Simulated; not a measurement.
# MgH (doublet): one geometry, many settings at distance Mg1–H2 = 5.972 Å

What do other methods and options give for MgH (doublet) at this geometry, and how long do they take?

Program: an electronic-structure code, Gaussian basis. Level of theory: the settings change from run to run. These are calculated values, not measurements.

24 further runs of the same task are left out: 8 for a known fault of the program, 15 that didn't finish, 1 set aside as unsound or not needed. Runs told in other sessions of the task aren't counted.

### Step 1. The geometry

The geometry derives from a PBE0/def2-TZVP stationary point (not a proven minimum). One bond is set to the value named and the two fragments are kept rigid.

2 atoms, charge 0, spin multiplicity 2.

Atoms are counted from 1 here; the program's logs count them from 0.

No contacts short enough for the rule that draws bonds.

As a file:

```csv
atom,x (Å),y (Å),z (Å)
Mg1,0.0000,0.0000,0.0000
H2,0.0000,0.0000,5.9720
```

### Step 2. CASSCF(1,4)/6-31++G**

in.yaml

```yaml
crystal:
  periodic: [false, false, false]
  atoms:
    - {symbol: Mg, position_ang: [0.000000, 0.000000, 0.000000]}
    - {symbol: H, position_ang: [0.000000, 0.000000, 5.972000]}
basis:
  gaussian: {orbitals: "6-31++G**", point_charges: [{charge: -0.50, position_ang: [2.894, 0.801, -0.116]}]}
magnetization: {spin_polarized: false, initial_magnetization: 1}
correlation: {active_space: {window: {electrons: 1, orbitals: 4}}}
```

On the command line:

```console
$ dft run in.yaml --threads 1 --pin off --events-out ev --progress --plain --max-ram 2393MiB
```

Log:

```text
Functional definition: HF
  name "HF"
  cite "Fock, Z. Phys. 61, 126 (1930) doi:10.1007/BF01340294"
  parent pbe
  exchange = exact_x
  correlation = 0
231 factors; integrals over basis functions are off by at most 1.1e-3 eV
mean field evaluation 1: about -5440.7819 eV, gradient 9.5e0 eV
mean field evaluation 2: about -5440.7821 eV, gradient 9.5e0 eV
mean field evaluation 4: about -5444.4955 eV, gradient 6.0e0 eV
mean field evaluation 8: about -5445.0679 eV, gradient 1.3e0 eV
mean field evaluation 16: about -5445.1000 eV, gradient 9.6e-5 eV
mean field -5445.10001425 eV, -200.1037347024 hartree, gradient 3.1e-6 eV, S^2 0.750000; 1 other end points of the search recorded, 0 dependent functions left out
reference -5445.10001425 eV, -200.1037347024 hartree; 7, 6 occupied and 22, 23 virtual orbitals, 231 factors
state -5445.10001425 eV, -200.1037347024 hartree
Total energy: -5445.10001425 eV, -200.1037347024 hartree
```

It took 0.27 s on 1 thread of AMD EPYC 7B13, shared host.

From the report: 4 determinants; active occupations 1.00, 0.00, 0.00, 0.00. With so small a space the active step adds no correlation: the energy is the mean field's.

### Step 3. CISD/cc-pVQZ

in.yaml

```yaml
crystal:
  periodic: [false, false, false]
  atoms:
    - {symbol: Mg, position_ang: [0.000000, 0.000000, 0.000000]}
    - {symbol: H, position_ang: [0.000000, 0.000000, 5.972000]}
basis:
  gaussian: {orbitals: cc-pVQZ}
magnetization: {spin_polarized: false, initial_magnetization: 1}
correlation: {active_space: {ras: {orbitals: [1, 1, 82], electrons: 3, max_holes: 2, max_particles: 2}, fixed_orbitals: true}}
scf: {lower_state_search: light}
```

The command is unchanged.

Log:

```text
Functional definition: HF
  name "HF"
  cite "Fock, Z. Phys. 61, 126 (1930) doi:10.1007/BF01340294"
  parent pbe
  exchange = exact_x
  correlation = 0
491 factors; integrals over basis functions are off by at most 2.0e-3 eV
mean field evaluation 1: about -5445.0125 eV, gradient 4.4e0 eV
mean field evaluation 2: about -5445.0126 eV, gradient 4.4e0 eV
mean field evaluation 4: about -5445.3354 eV, gradient 1.9e0 eV
mean field evaluation 8: about -5445.3840 eV, gradient 1.5e-1 eV
mean field -5445.38410906 eV, -200.1141749941 hartree, gradient 3.0e-6 eV, S^2 0.750000; 0 other end points of the search recorded, 0 dependent functions left out
reference -5445.38410906 eV, -200.1141749941 hartree; 7, 6 occupied and 82, 83 virtual orbitals, 491 factors
state -5446.30777185 eV, -200.1481189756 hartree
Total energy: -5446.30777185 eV, -200.1481189756 hartree
```

It took 2.4 s on 1 thread of AMD EPYC 7B13, shared host.

From the report: 5,852 determinants.

### Step 4. CCSDT(Q)/cc-pVDZ

in.yaml

```yaml
crystal:
  periodic: [false, false, false]
  atoms:
    - {symbol: Mg, position_ang: [0.000000, 0.000000, 0.000000]}
    - {symbol: H, position_ang: [0.000000, 0.000000, 5.972000]}
basis:
  gaussian: {orbitals: cc-pVDZ}
magnetization: {spin_polarized: false, initial_magnetization: 1}
hamiltonian: {xc: {name: r2SCAN}}
correlation: {method: ccsdt_q, electrons: outside_noble_gas, diis_vectors: 12}
accuracy: high
output: {forces: true}
```

The command is unchanged.

Log:

```text
Functional definition: r2SCAN
  name "r2SCAN"
  cite "Furness, Kaplan, Ning, Perdew & Sun, J. Phys. Chem. Lett. 11, 8208 (2020) doi:10.1021/acs.jpclett.0c02405"
  cite "Furness, Kaplan, Ning, Perdew & Sun, J. Phys. Chem. Lett. 11, 9248 (2020) doi:10.1021/acs.jpclett.0c03077"
  parent r2scan
  parameter k0 = 0.174
  parameter k1 = 0.065
  parameter a1 = 4.9479
  exchange = r2scan_x(k0 = k0, k1 = k1, a1 = a1)
  correlation = r2scan_c
374 factors; integrals over basis functions are off by at most 3.7e-9 eV
mean field evaluation 1: about -5449.9104 eV, gradient 1.6e1 eV
mean field evaluation 2: about -5449.9100 eV, gradient 1.6e1 eV
mean field evaluation 4: about -5450.3148 eV, gradient 1.2e1 eV
mean field evaluation 8: about -5455.9622 eV, gradient 5.8e0 eV
mean field evaluation 16: about -5456.7770 eV, gradient 4.0e-4 eV
mean field evaluation 32: about -5438.8847 eV, gradient 4.1e0 eV
mean field -5456.77703042 eV, -200.5328571314 hartree, gradient 3.7e-8 eV, S^2 0.750000; 1 other end points of the search recorded, 0 dependent functions left out
5 core orbitals not correlated: weight in the atoms' cores, before any rotation towards them, 1.000 or more for the frozen orbitals, at most 0.000 for the correlated occupied ones
reference -5445.17200068 eV, -200.1063801547 hartree; 2, 1 occupied and 16, 17 virtual orbitals, 374 factors
second order -0.58643210 eV of doubles, -0.00437335 eV of singles
cycle   1  -0.76685906 eV  change   -1.8e-1 eV  update   6.2e-2
cycle   2  -0.89073576 eV  change   -1.2e-1 eV  update   3.0e-2
cycle   3  -0.89861543 eV  change   -7.9e-3 eV  update   4.1e-3
cycle   4  -0.90037998 eV  change   -1.8e-3 eV  update   5.7e-4
cycle   5  -0.90009901 eV  change    2.8e-4 eV  update   8.2e-5
cycle   6  -0.90009825 eV  change    7.6e-7 eV  update   2.0e-5
cycle   7  -0.90011773 eV  change   -1.9e-5 eV  update   8.4e-6
cycle   8  -0.90011735 eV  change    3.8e-7 eV  update   3.7e-6
cycle   9  -0.90010939 eV  change    8.0e-6 eV  update   2.6e-6
cycle  10  -0.90012966 eV  change   -2.0e-5 eV  update   2.1e-6
cycle  11  -0.90011997 eV  change    9.7e-6 eV  update   3.2e-6
cycle  12  -0.90011415 eV  change    5.8e-6 eV  update   1.1e-6
cycle  13  -0.90011448 eV  change   -3.4e-7 eV  update   3.3e-7
cycle  14  -0.90011530 eV  change   -8.1e-7 eV  update   2.4e-7
cycle  15  -0.90011544 eV  change   -1.4e-7 eV  update   3.4e-8
cycle  16  -0.90011544 eV  change   -1.2e-9 eV  update   1.8e-8
cycle  17  -0.90011545 eV  change   -1.1e-8 eV  update   7.4e-9
cycle  18  -0.90011545 eV  change   -3.3e-9 eV  update   4.1e-9
cycle  19  -0.90011545 eV  change  -4.5e-10 eV  update   2.1e-9
cycle  20  -0.90011545 eV  change   2.5e-10 eV  update   1.0e-9
cycle  21  -0.90011545 eV  change  -1.3e-10 eV  update  3.5e-10
perturbative correction 0.00000000 eV, 0.0000000000 hartree
the calculation of the forces begins
mean field evaluation 64: about -5445.1720 eV, gradient 4.1e0 eV
Total energy: -5446.07211613 eV, -200.1394587875 hartree
Atom 0 at     0.000000     0.000000     0.000000 Å, force    -0.000000    -0.000000     0.000247 eV/Å
Atom 1 at     0.000000     0.000000     5.972000 Å, force     0.000000     0.000000    -0.000247 eV/Å
Dipole moment:     0.000000     0.000000     0.000592 e Å
```

Run time: 6.5 s. Hardware: 1 thread of AMD EPYC 7B13, shared host.

From the report: correlation -0.9001 eV; T1 0.003; largest double amplitude 0.11. The orbitals are Kohn-Sham ones, so correlation energy and T1 don't compare with those on Hartree-Fock orbitals.

### Step 5. CCSDT on UHF/x2c-TZVPPall

in.yaml

```yaml
crystal:
  periodic: [false, false, false]
  atoms:
    - {symbol: Mg, position_ang: [0.000000, 0.000000, 0.000000]}
    - {symbol: H, position_ang: [0.000000, 0.000000, 5.972000]}
basis:
  gaussian: {orbitals: x2c-TZVPPall}
magnetization: {spin_polarized: true, initial_magnetization: 1}
correlation: {method: ccsdt, electrons: outside_noble_gas}
```

The command is unchanged.

Log:

```text
Functional definition: HF
  name "HF"
  cite "Fock, Z. Phys. 61, 126 (1930) doi:10.1007/BF01340294"
  parent pbe
  exchange = exact_x
  correlation = 0
523 factors; integrals over basis functions are off by at most 1.4e-7 eV
mean field evaluation 1: about -5453.2744 eV, gradient 3.5e0 eV
mean field evaluation 2: about -5453.2745 eV, gradient 3.5e0 eV
mean field evaluation 4: about -5453.5107 eV, gradient 1.4e-1 eV
mean field evaluation 8: about -5453.5109 eV, gradient 2.1e-6 eV
mean field evaluation 16: about -5443.5610 eV, gradient 1.4e1 eV
mean field evaluation 32: about -5451.6821 eV, gradient 1.3e-6 eV
mean field evaluation 64: about -5453.5062 eV, gradient 1.4e-1 eV
mean field evaluation 96: about -5438.1046 eV, gradient 2.8e0 eV
mean field evaluation 128: about -5438.8368 eV, gradient 2.6e-2 eV
mean field evaluation 160: about -5450.2740 eV, gradient 1.1e-3 eV
mean field evaluation 192: about -5451.6800 eV, gradient 1.4e-2 eV
mean field evaluation 224: about -5450.2847 eV, gradient 4.7e-1 eV
mean field evaluation 256: about -5450.2740 eV, gradient 9.3e-2 eV
mean field -5453.51088535 eV, -200.4128285141 hartree, gradient 2.2e-6 eV, S^2 0.750002; 14 other end points of the search recorded, 0 dependent functions left out
determinant -5453.51088535 eV, -200.4128285141 hartree, with singles and doubles -5454.41653959 eV, -200.4461106937 hartree
determinant -5451.68209954 eV, -200.3456218753 hartree, with singles and doubles -5451.78964682 eV, -200.3495741651 hartree
determinant -5451.68001897 eV, -200.3455454158 hartree, with singles and doubles -5451.78645678 eV, -200.3494569332 hartree
determinant -5450.28130847 eV, -200.2941437527 hartree, with singles and doubles -5452.02870781 eV, -200.3583594941 hartree
determinant -5450.27431507 eV, -200.2938867501 hartree, with singles and doubles -5451.64697011 eV, -200.3443308925 hartree
determinant -5450.27419453 eV, -200.2938823206 hartree, with singles and doubles -5451.65540697 eV, -200.3446409413 hartree
determinant -5450.27396401 eV, -200.2938738491 hartree, with singles and doubles -5451.76549888 eV, -200.3486867444 hartree
5 core orbitals not correlated: weight in the atoms' cores, before any rotation towards them, 1.000 or more for the frozen orbitals, at most 0.000 for the correlated occupied ones
reference -5453.51088535 eV, -200.4128285141 hartree; 2, 1 occupied and 39, 40 virtual orbitals, 523 factors
second order -0.59067039 eV of doubles, -0.00000000 eV of singles
cycle   1  -0.75761234 eV  change   -1.7e-1 eV  update   6.1e-2
cycle   2  -0.87917893 eV  change   -1.2e-1 eV  update   3.0e-2
cycle   3  -0.88822464 eV  change   -9.0e-3 eV  update   5.0e-3
cycle   4  -0.88964806 eV  change   -1.4e-3 eV  update   6.8e-4
cycle   5  -0.88917052 eV  change    4.8e-4 eV  update   1.2e-4
cycle   6  -0.88920651 eV  change   -3.6e-5 eV  update   3.4e-5
cycle   7  -0.88924008 eV  change   -3.4e-5 eV  update   1.5e-5
cycle   8  -0.88923197 eV  change    8.1e-6 eV  update   8.9e-6
cycle   9  -0.88922574 eV  change    6.2e-6 eV  update   5.0e-6
cycle  10  -0.88923087 eV  change   -5.1e-6 eV  update   3.5e-6
cycle  11  -0.88923019 eV  change    6.8e-7 eV  update   2.4e-6
cycle  12  -0.88923010 eV  change    8.5e-8 eV  update   1.8e-6
cycle  13  -0.88923001 eV  change    9.5e-8 eV  update   4.5e-7
cycle  14  -0.88923014 eV  change   -1.4e-7 eV  update   2.1e-7
Total energy: -5454.40011549 eV, -200.4455071192 hartree
Relativity: scalar
```

Wall time 3 s (1 thread of AMD EPYC 7B13, shared host).

From the report: ⟨S²⟩ of the determinant 0.750 (pure doublet: 0.75); correlation -0.8892 eV; T1 0.011; largest double amplitude 0.13.

### Step 6. All runs side by side

Where basis and cores are those of an earlier FCI/cc-pVQZ run (-5446.3079 eV), and the records show the same count of frozen orbitals and kind of state, the miss against it is given; a blank cell means that this couldn't be shown.

```csv
level,correlated,functions,energy (eV),from FCI (meV),time
"CASSCF(1,4)/6-31++G** (beside a point charge)",,29,-5445.1000,,0.27 s
CISD/cc-pVQZ,outside noble gas,89,-5446.3078,0.1,2.4 s
CCSDT(Q)/cc-pVDZ (on r2SCAN orbitals),outside noble gas,23,-5446.0721,,6.5 s
CCSDT on UHF/x2c-TZVPPall,outside noble gas,46,-5454.4001,,3 s
```

### Step 7. Outcome

```
quantity                                                  value
    runs                                                      4
quickest  CASSCF(1,4)/6-31++G** (beside a point charge), 0.27 s
 slowest           CCSDT(Q)/cc-pVDZ (on r2SCAN orbitals), 6.5 s
```

Total energies in different bases, with other cores or another treatment of relativity can't be set against each other. CCSDT(Q)/cc-pVDZ (on r2SCAN orbitals) took 24 times as long as CASSCF(1,4)/6-31++G** (beside a point charge); the jobs differ in more than the method.
